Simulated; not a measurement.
### Question
KZnF3 (cubic perovskite, Pm-3m) is relaxed with the unnamed program at the HSE06 level (PAW). What lattice parameters of the conventional cell result?

### Answer
a = 4.079 Å.

### Question
Is it a metal or does it have a gap at this level?

### Answer
A gap of 6.28 eV, indirect.

Measured, for comparison: a (Å) 4.055 [room temperature; as given in R. M. Dubrovin, A. C. Garcia-Castro, N. V. Siverin et al., Physical review. B. (2021), arXiv:2110.13026] against 4.079. The calculation is for a static lattice.

The cell was relaxed with HSE06 under the symmetry of its start. The hybrid was solved on a coarse mesh, the path and, where they were found, the r²SCAN edge points; its band edges are the extreme levels among these.

Potentials: the later of the program's two PAW sets.
